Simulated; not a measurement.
With PBE (plane waves, PAW), TiFe in the CsCl type structure (Pm-3m) relaxes to a = 2.954 Å. Against the elements it lies at -0.42 eV/atom, with no fitted shifts.

Electronic character: metallic (no gap). The magnetic state found is non-magnetic (starting moments vanished).

An equation-of-state fit gives a bulk modulus of 192 GPa.

Measured, for comparison: ΔH_f (eV/atom) -0.23 [room temperature; 298 K; as given in Amanda Wang, Ryan Kingsbury, Matthew McDermott et al., Scientific Reports (2021), doi:10.1038/s41598-021-94550-5] against -0.42. The calculation is for a static lattice.

The workflow started from an entry of the Crystallography Open Database (COD). Whether it is the stable phase at ambient conditions was not checked. Symmetry was held in the PBE relaxation; whether a distortion lowers the energy is not shown. The workflow began spin-polarised and lost its moments. The references are the lowest solids computed at this level, not always the standard phases.

Potentials: the later of the program's two PAW sets.
